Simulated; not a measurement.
Results of Hartree–Fock (plane waves, PAW) for rock-salt ScN.

Run with plane-wave cutoff 460 eV, 10×10×10 k mesh, Fermi–Dirac smearing 0.01 eV, scalar-relativistic PAW data made under PBE.

Cell (measured lattice):

```cif
data_NSc
_chemical_formula_sum 'Sc1 N1'
_space_group_name_H-M_alt 'P 1'
_space_group_IT_number 1
_cell_length_a 3.18269
_cell_length_b 3.18269
_cell_length_c 3.18269
_cell_angle_alpha 60.000
_cell_angle_beta 60.000
_cell_angle_gamma 60.000
loop_
_space_group_symop_operation_xyz
  'x, y, z'
loop_
_atom_site_label
_atom_site_type_symbol
_atom_site_fract_x
_atom_site_fract_y
_atom_site_fract_z
_atom_site_occupancy
Sc1 Sc 0.00000 0.00000 0.00000 1
N1 N 0.50000 0.50000 0.50000 1
```

Question: Give the computed band gap, smallest direct gap on the k points sampled and Γ–Γ gap.

Answer: 
band gap: 7.97 eV (on the SCF k mesh) (indirect)
smallest direct gap on the k points sampled: 9.50 eV
Γ–Γ gap: 11.72 eV

Measured, for comparison: band gap 0.9 ± 0.1 eV (temperature not stated, not corrected to a static lattice, indirect Γ-X, our sources range from 0.90 to 1.30; as tabulated in Qteish et al. (2006), arXiv:cond-mat/0611435). Computed (rounded) less measured: band gap not scored (sources differ).

Note: cell and atoms aren't relaxed at this level (pressure 9.5 GPa).

The program is a first-principles code.
